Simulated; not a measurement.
**LiC+ (triplet): one geometry, many settings**

What do other methods and options give for LiC+ (triplet) at this geometry, and how long do they take?

Program: an electronic-structure code, Gaussian basis. Level of theory: the settings change from run to run. These are calculated values, not measurements.

22 further runs of the same task are left out: 5 for a known fault of the program, 6 that didn't finish, 11 set aside as unsound or not needed. Runs told in other sessions of the task aren't counted.

**1. What is computed**

The geometry is a PBE0/def2-TZVP stationary point (not a proven minimum).

2 atoms, charge 1, spin multiplicity 3.

Atoms are counted from 1 here; the program's logs count them from 0.

Bond lengths: C1–Li2 2.280 Å.

**2. CCSDT on UHF/6-31G***

in.yaml

```yaml
crystal:
  periodic: [false, false, false]
  atoms:
    - {symbol: C, position_ang: [0.000000, 0.000000, 0.000000]}
    - {symbol: Li, position_ang: [0.000000, 0.000000, 2.280000]}
basis:
  gaussian: {orbitals: "6-31G*", point_charges: [{charge: 1.00, position_ang: [3.876, 0.954, -0.833]}]}
total_charge: 1
magnetization: {spin_polarized: true, initial_magnetization: 2}
correlation: {method: ccsdt, electrons: outside_noble_gas}
```

Started as:

```sh
> dft run in.yaml --threads 1 --pin off --events-out ev --progress --plain --max-ram 2393MiB
```

Log, shortened:

```text
Functional definition: HF
  name "HF"
  cite "Fock, Z. Phys. 61, 126 (1930) doi:10.1007/BF01340294"
  parent pbe
[...]
497 factors; integrals over basis functions are off by at most 1.2e-7 eV
[...]
mean field -1219.90293209 eV, -44.8306058744 hartree, gradient 1.8e-6 eV, S^2 2.005023; 10 other end points of the search recorded, 0 dependent functions left out
determinant -1219.90293209 eV, -44.8306058744 hartree, with singles and doubles -1221.84411519 eV, -44.9019430374 hartree
determinant -1219.78747055 eV, -44.8263627410 hartree, with singles and doubles -1221.73406826 eV, -44.8978988874 hartree
determinant -1219.30272202 eV, -44.8085485610 hartree, with singles and doubles -1221.24087345 eV, -44.8797743125 hartree
determinant -1219.90293209 eV, -44.8306058744 hartree, with singles and doubles -1221.85473233 eV, -44.9023332101 hartree
determinant -1219.78747055 eV, -44.8263627410 hartree, with singles and doubles -1221.74203945 eV, -44.8981918233 hartree
2 core orbitals not correlated: weight in the atoms' cores, before any rotation towards them, 1.000 or more for the frozen orbitals, at most 0.000 for the correlated occupied ones
reference -1219.90293209 eV, -44.8306058744 hartree; 3, 1 occupied and 25, 27 virtual orbitals, 497 factors
second order -1.43694787 eV of doubles, -0.00000000 eV of singles
cycle   1  -1.77691994 eV  change   -3.4e-1 eV  update   4.5e-2
[...]
cycle  15  -1.99008935 eV  change    3.7e-8 eV  update   2.6e-7
Total energy: -1221.89302144 eV, -44.9037403090 hartree
```

Wall time 1.9 s (1 thread of Arm Neoverse V1, shared host).

From the report: ⟨S²⟩ of the determinant 2.005 (pure triplet: 2.00); correlation -1.9901 eV; T1 0.012; largest double amplitude 0.10.

**3. FCI/cc-pVDZ**

in.yaml

```yaml
crystal:
  periodic: [false, false, false]
  atoms:
    - {symbol: C, position_ang: [0.000000, 0.000000, 0.000000]}
    - {symbol: Li, position_ang: [0.000000, 0.000000, 2.280000]}
basis:
  gaussian: {orbitals: cc-pVDZ}
total_charge: 1
magnetization: {spin_polarized: false, initial_magnetization: 2}
correlation: {method: fci, electrons: outside_noble_gas}
scf: {lower_state_search: full}
output: {forces: true}
```

Launched as before.

Log, shortened:

```text
Functional definition: HF
  name "HF"
  cite "Fock, Z. Phys. 61, 126 (1930) doi:10.1007/BF01340294"
  parent pbe
[...]
486 factors; integrals over basis functions are off by at most 1.6e-7 eV
[...]
mean field -1222.72121977 eV, -44.9341760362 hartree, gradient 4.7e-6 eV, S^2 2.000000; 12 other end points of the search recorded, 0 dependent functions left out
[...]
determinant -1222.72121977 eV, -44.9341760362 hartree, with singles and doubles -1224.78529302 eV, -45.0100293291 hartree
determinant -1222.07283634 eV, -44.9103483846 hartree, with singles and doubles -1224.22316843 eV, -44.9893716315 hartree
2 core orbitals not correlated: weight in the atoms' cores, before any rotation towards them, 1.000 or more for the frozen orbitals, at most 0.000 for the correlated occupied ones
reference -1222.72121977 eV, -44.9341760362 hartree; 3, 1 occupied and 23, 25 virtual orbitals, 486 factors
state -1224.83733551 eV, -45.0119418556 hartree
[...]
Total energy: -1224.83733551 eV, -45.0119418556 hartree
Atom 0 at     0.000000     0.000000     0.000000 Å, force     0.000000    -0.000000    -0.279021 eV/Å
Atom 1 at     0.000000     0.000000     2.280000 Å, force    -0.000000     0.000000     0.279021 eV/Å
Dipole moment:     0.000000     0.000000     1.255770 e Å
```

Wall time 1.2 s (1 thread of Arm Neoverse V1, shared host).

From the report: 26,376 determinants, symmetry B1.

**4. BCCD(T) on UHF/6-31G**

in.yaml

```yaml
crystal:
  periodic: [false, false, false]
  atoms:
    - {symbol: C, position_ang: [0.000000, 0.000000, 0.000000]}
    - {symbol: Li, position_ang: [0.000000, 0.000000, 2.280000]}
basis:
  gaussian: {orbitals: 6-31G}
total_charge: 1
magnetization: {spin_polarized: true, initial_magnetization: 2}
hamiltonian: {pseudopotentials: {relativity: scalar}}
correlation: {method: bccd_t, electrons: outside_noble_gas}
```

Same command.

Log, shortened:

```text
Functional definition: HF
  name "HF"
  cite "Fock, Z. Phys. 61, 126 (1930) doi:10.1007/BF01340294"
  parent pbe
[...]
253 factors; integrals over basis functions are off by at most 9.6e-5 eV
[...]
mean field -1223.02921920 eV, -44.9454948066 hartree, gradient 5.3e-6 eV, S^2 2.002537; 8 other end points of the search recorded, 0 dependent functions left out
determinant -1223.02921920 eV, -44.9454948066 hartree, with singles and doubles -1224.06008030 eV, -44.9833782534 hartree
determinant -1222.41951520 eV, -44.9230885978 hartree, with singles and doubles -1223.42599182 eV, -44.9600759314 hartree
2 core orbitals not correlated: weight in the atoms' cores, before any rotation towards them, 1.000 or more for the frozen orbitals, at most 0.000 for the correlated occupied ones
reference -1223.02921920 eV, -44.9454948066 hartree; 3, 1 occupied and 13, 15 virtual orbitals, 253 factors
second order -0.66614843 eV of doubles, -0.00000000 eV of singles
cycle   1  -1.03330780 eV  change   -3.1e-2 eV  update   1.5e-2
[...]
cycle   9  -1.04229560 eV  change   -1.5e-6 eV  update   2.7e-6
perturbative correction -0.01151489 eV, -0.0004231643 hartree
Total energy: -1224.08302969 eV, -44.9842216277 hartree
Relativity: scalar
```

Run time: 0.42 s. Hardware: 1 thread of Arm Neoverse V1, shared host.

From the report: ⟨S²⟩ of the determinant 2.003 (pure triplet: 2.00); correlation -1.0538 eV; largest double amplitude 0.09.

**5. CISDT/6-31G**

in.yaml

```yaml
crystal:
  periodic: [false, false, false]
  atoms:
    - {symbol: C, position_ang: [0.000000, 0.000000, 0.000000]}
    - {symbol: Li, position_ang: [0.000000, 0.000000, 2.280000]}
basis:
  gaussian: {orbitals: 6-31G}
total_charge: 1
magnetization: {spin_polarized: false, initial_magnetization: 2}
correlation: {active_space: {ras: {orbitals: [1, 2, 13], electrons: 4, max_holes: 3, max_particles: 3}, fixed_orbitals: true}}
accuracy: high
scf: {lower_state_search: light}
output: {forces: true}
```

Same command.

Log, shortened:

```text
Functional definition: HF
  name "HF"
  cite "Fock, Z. Phys. 61, 126 (1930) doi:10.1007/BF01340294"
  parent pbe
[...]
403 factors; integrals over basis functions are off by at most 2.7e-9 eV
[...]
mean field -1222.59314113 eV, -44.9294692332 hartree, gradient 6.8e-8 eV, S^2 2.000000; 8 other end points of the search recorded, 0 dependent functions left out
reference -1222.59314113 eV, -44.9294692332 hartree; 5, 3 occupied and 13, 15 virtual orbitals, 403 factors
state -1223.67642524 eV, -44.9692791898 hartree
[...]
Total energy: -1223.67642524 eV, -44.9692791898 hartree
Atom 0 at     0.000000     0.000000     0.000000 Å, force    -0.000000    -0.000000    -0.243217 eV/Å
Atom 1 at     0.000000     0.000000     2.280000 Å, force     0.000000     0.000000     0.243217 eV/Å
Dipole moment:     0.000000    -0.000000     1.234479 e Å
```

It took 0.72 s on 1 thread of Arm Neoverse V1, shared host.

From the report: 2,000 determinants.

**6. MP2 on ROHF/STO-3G**

in.yaml

```yaml
crystal:
  periodic: [false, false, false]
  atoms:
    - {symbol: C, position_ang: [0.000000, 0.000000, 0.000000]}
    - {symbol: Li, position_ang: [0.000000, 0.000000, 2.280000]}
basis:
  gaussian: {orbitals: STO-3G}
total_charge: 1
magnetization: {spin_polarized: false, initial_magnetization: 2}
correlation: {method: mp2, electrons: all}
```

The command is unchanged.

Log, shortened:

```text
Functional definition: HF
  name "HF"
  cite "Fock, Z. Phys. 61, 126 (1930) doi:10.1007/BF01340294"
  parent pbe
[...]
120 factors; integrals over basis functions are off by at most 1.1e-3 eV
[...]
mean field -1207.86997540 eV, -44.3884028724 hartree, gradient 1.3e-6 eV, S^2 2.000000; 11 other end points of the search recorded, 0 dependent functions left out
[...]
reference -1207.86997540 eV, -44.3884028724 hartree; 5, 3 occupied and 5, 7 virtual orbitals, 120 factors
second order -0.36934952 eV of doubles, -0.00430518 eV of singles
Total energy: -1208.24363009 eV, -44.4021344290 hartree
```

Wall time 0.12 s (1 thread of Arm Neoverse V1, shared host).

**7. CCSD(T) on ROHF/pcseg-2**

in.yaml, as its differences from that of step 6:

```diff
@@ -6,5 +6,6 @@
 basis:
-  gaussian: {orbitals: STO-3G}
+  gaussian: {orbitals: pcseg-2}
 total_charge: 1
 magnetization: {spin_polarized: false, initial_magnetization: 2}
-correlation: {method: mp2, electrons: all}
+correlation: {method: ccsd_t, electrons: valence}
+output: {forces: true}
```

The command is unchanged.

Log, shortened:

```text
Functional definition: HF
  name "HF"
  cite "Fock, Z. Phys. 61, 126 (1930) doi:10.1007/BF01340294"
  parent pbe
[...]
336 factors; integrals over basis functions are off by at most 9.1e-4 eV
[...]
mean field -1222.79212724 eV, -44.9367818377 hartree, gradient 1.2e-6 eV, S^2 2.000000; 8 other end points of the search recorded, 0 dependent functions left out
[...]
determinant -1222.79212724 eV, -44.9367818377 hartree, with singles and doubles -1225.55230448 eV, -45.0382164804 hartree
determinant -1222.10343638 eV, -44.9114729155 hartree, with singles and doubles -1224.95785891 eV, -45.0163710087 hartree
1 core orbitals not correlated: weight in the atoms' cores, before any rotation towards them, 1.000 or more for the frozen orbitals, at most 0.000 for the correlated occupied ones
reference -1222.79212724 eV, -44.9367818377 hartree; 4, 2 occupied and 40, 42 virtual orbitals, 336 factors
second order -2.04772026 eV of doubles, -0.07824499 eV of singles
cycle   1  -2.69701362 eV  change   -2.1e-1 eV  update   1.4e-2
[...]
cycle  12  -2.70514788 eV  change   -7.9e-8 eV  update   1.5e-7
perturbative correction -0.05398457 eV, -0.0019838962 hartree
[...]
Total energy: -1225.55125968 eV, -45.0381780849 hartree
Atom 0 at     0.000000     0.000000     0.000000 Å, force    -0.000000     0.000000    -0.023457 eV/Å
Atom 1 at     0.000000     0.000000     2.280000 Å, force    -0.000000     0.000000     0.023457 eV/Å
Dipole moment:     0.000000     0.000000     1.240439 e Å
```

It took 2 s on 1 thread of Arm Neoverse V1, shared host.

From the report: correlation -2.7591 eV; T1 0.017; largest double amplitude 0.08.

**8. The runs in one table**

| level | correlated | functions | energy (eV) | time |
| --- | --- | --- | --- | --- |
| CCSDT on UHF/6-31G* (beside a point charge) | outside noble gas | 30 | -1221.8930 | 1.9 s |
| FCI/cc-pVDZ | outside noble gas | 28 | -1224.8373 | 1.2 s |
| BCCD(T) on UHF/6-31G (relativity set) | outside noble gas | 18 | -1224.0830 | 0.42 s |
| CISDT/6-31G | outside noble gas | 18 | -1223.6764 | 0.72 s |
| MP2 on ROHF/STO-3G | all | 10 | -1208.2436 | 0.12 s |
| CCSD(T) on ROHF/pcseg-2 | valence | 45 | -1225.5513 | 2 s |

**9. Summary of results**

| quantity | value |
| --- | --- |
| runs | 6 |
| quickest | MP2 on ROHF/STO-3G, 0.12 s |
| slowest | CCSD(T) on ROHF/pcseg-2, 2 s |

Total energies in different bases, with other cores or another treatment of relativity can't be set against each other. CCSD(T) on ROHF/pcseg-2 took 17 times as long as MP2 on ROHF/STO-3G; the jobs differ in more than the method.
